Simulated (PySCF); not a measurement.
**BN (boron nitride) at UTPSS/cc-pVTZ**

What is the energy change on altering one bond length of BN (boron nitride) at UTPSS/cc-pVTZ? Input form: a Python script.

Program for the calculation: PySCF 2.14.0.

3 further runs of the same task are left out: 3 set aside as unsound or not needed.

## 1. The molecule

BN has 2 atoms, charge 0, and is taken as a triplet. SMILES: `B#N`. The shape is that of a PBE0-D4/def2-TZVP optimisation.

Bond lengths: B1–N2 1.315 Å.

## 2. The energy at UTPSS/cc-pVTZ

The input, input.py:

```python
from pyscf import gto, dft

mol = gto.Mole()
mol.atom = 'B -0.000000 -0.000000 -0.023520; N 0.000000 0.000000 1.291950'
mol.basis = 'cc-pvtz'
mol.spin = 2
mol.verbose = 4
mol.max_memory = 1860
mol.build()

calc0 = dft.UKS(mol, xc='tpss')
calc0.grids.level = 5
calc0.conv_tol = 1e-10
calc0.kernel()
if not calc0.converged:
    calc0 = calc0.newton().run(calc0.mo_coeff, calc0.mo_occ)

e_tot = calc0.e_tot
print(f'total energy: {e_tot:.8f} hartree')
```

Started as:

```console
$ OMP_NUM_THREADS=1 python input.py
```

Standard output:

```text
PySCF version 2.14.0

[INPUT] num. atoms = 2
[INPUT] num. electrons = 12
[INPUT] charge = 0
[INPUT] spin (= nelec alpha-beta = 2S) = 2
[INPUT] symmetry False subgroup None
[INPUT] Mole.unit = angstrom
[INPUT] Symbol           X                Y                Z      unit          X                Y                Z       unit  Magmom
[INPUT]  1 B      0.000000000000   0.000000000000  -0.023520000000 AA    0.000000000000   0.000000000000  -0.044446358450 Bohr   0.0
[INPUT]  2 N      0.000000000000   0.000000000000   1.291950000000 AA    0.000000000000   0.000000000000   2.441431666632 Bohr   0.0

nuclear repulsion = 14.0795323209195
number of shells = 18
number of NR pGTOs = 84
number of NR cGTOs = 60
basis = cc-pvtz
ecp = {}

******** <class 'pyscf.dft.uks.UKS'> ********
method = UKS
initial guess = minao
damping factor = 0
level_shift factor = 0
DIIS = <class 'pyscf.scf.diis.CDIIS'>
diis_start_cycle = 1
diis_space = 8
diis_damp = 0
SCF conv_tol = 1e-10
SCF conv_tol_grad = None
SCF max_cycles = 50
direct_scf = True
direct_scf_tol = 1e-13
number electrons alpha = 7  beta = 5
XC library pyscf.dft.libxc version 7.0.0
    S. Lehtola, C. Steigemann, M. J.T. Oliveira, and M. A.L. Marques.,  SoftwareX 7, 1–5 (2018)
XC functionals = tpss
    J. Tao, J. P. Perdew, V. N. Staroverov, and G. E. Scuseria.,  Phys. Rev. Lett. 91, 146401 (2003)
    J. Tao, J. P. Perdew, V. N. Staroverov, and G. E. Scuseria.,  Phys. Rev. Lett. 91, 146401 (2003)
radial grids:
    Treutler-Ahlrichs [JCP 102, 346 (1995); DOI:10.1063/1.469408] (M4) radial grids

becke partition: Becke, JCP 88, 2547 (1988); DOI:10.1063/1.454033
pruning grids: <function nwchem_prune>
grids dens level: 5
symmetrized grids: False
atomic radii adjust function: <function treutler_atomic_radii_adjust>
small_rho_cutoff = 0
Set gradient conv threshold to 1e-05
tot grids = 85272
init E= -79.5291689962996
[... the frontier-level lines of each cycle are left out ...]



cycle= 1 E= -79.4265690587004  delta_E= 0.103  |g|= 0.221  |ddm|= 0.887
cycle= 2 E= -78.9443813315582  delta_E= 0.482  |g|= 0.92  |ddm|= 0.655
cycle= 3 E= -79.4558863337708  delta_E= -0.512  |g|= 0.0264  |ddm|= 0.532
cycle= 4 E= -79.4562822374611  delta_E= -0.000396  |g|= 0.00987  |ddm|= 0.0282
cycle= 5 E= -79.4563256362286  delta_E= -4.34e-05  |g|= 0.00371  |ddm|= 0.00772
cycle= 6 E= -79.4563344723962  delta_E= -8.84e-06  |g|= 0.000561  |ddm|= 0.00288
cycle= 7 E= -79.4563348382168  delta_E= -3.66e-07  |g|= 0.000169  |ddm|= 0.000758
cycle= 8 E= -79.4563348929803  delta_E= -5.48e-08  |g|= 4.33e-05  |ddm|= 0.000327
cycle= 9 E= -79.4563348988626  delta_E= -5.88e-09  |g|= 1.33e-05  |ddm|= 0.000134
cycle= 10 E= -79.4563348991169  delta_E= -2.54e-10  |g|= 3.17e-06  |ddm|= 2.54e-05
cycle= 11 E= -79.4563348991245  delta_E= -7.59e-12  |g|= 5.5e-07  |ddm|= 3.29e-06
Extra cycle  E= -79.4563348991256  delta_E= -1.12e-12  |g|= 5.29e-07  |ddm|= 1.72e-06
converged SCF energy = -79.4563348991256  <S^2> = 2.0046314  2S+1 = 3.003086
total energy: -79.45633490 hartree
```

Run time: 11 s. Hardware: 1 thread of Arm Neoverse V2, shared host; peak memory 0.33 GiB.

## 3. The distorted shape

The input, input.xyz:

```xyz
2

B      0.000000     0.000000    -1.602050
N      0.000000     0.000000     1.291950
```

The input, input.py:

```python
from pyscf import gto, dft

molecule = gto.M(
    atom='input.xyz',
    max_memory=1860,
    verbose=3,
    basis='cc-pvtz',
    charge=0,
    spin=2,
)

calc0 = dft.UKS(molecule)
calc0.xc = 'tpss'
calc0.conv_tol = 1e-10
calc0.grids.level = 5
calc0.kernel()
if not calc0.converged:
    calc0 = calc0.newton().run(calc0.mo_coeff, calc0.mo_occ)

energy = calc0.e_tot
print('E = %.10f Eh' % energy)
```

Started as:

```console
$ OMP_NUM_THREADS=1 python input.py
```

Standard output:

```text
WARN: HOMO -0.201622952373592 >= LUMO -0.201622952373594

WARN: HOMO -0.28798420847203 >= LUMO -0.300331607099568

converged SCF energy = -79.2923662130218  <S^2> = 2.6541595  2S+1 = 3.408319
E = -79.2923662130 Eh
```

Wall time 15 s (1 thread of Arm Neoverse V2, shared host); peak memory 0.33 GiB.

## 4. Results

At UTPSS/cc-pVTZ:

| quantity | value |
| --- | --- |
| first shape: total energy | -79.45633 Eh |
| first shape: dipole moment | 1.79 D |
| first shape: HOMO energy (highest over α and β) | -7.44 eV |
| first shape: LUMO energy (lowest over α and β) | -6.36 eV |
| first shape: ⟨S²⟩ | 2.005 |
| distorted shape: total energy | -79.29237 Eh |
| distorted shape: dipole moment | 1.68 D |
| distorted shape: HOMO energy (highest over α and β) | -5.11 eV |
| distorted shape: LUMO energy (lowest over α and β) | -3.87 eV |
| distorted shape: ⟨S²⟩ | 2.654 |
| energy change with the B1–N2 bond stretched from 1.315 to 2.894 Å | 4.462 eV |

**Reading.** With the B1–N2 bond stretched from 1.315 to 2.894 Å the energy rises by 4.46 eV (103 kcal/mol). The first shape isn't relaxed at this level, so the change isn't measured from a minimum. ⟨S²⟩ (distorted shape) is 2.65 where a pure triplet has 2.00: the reference is spin-contaminated.
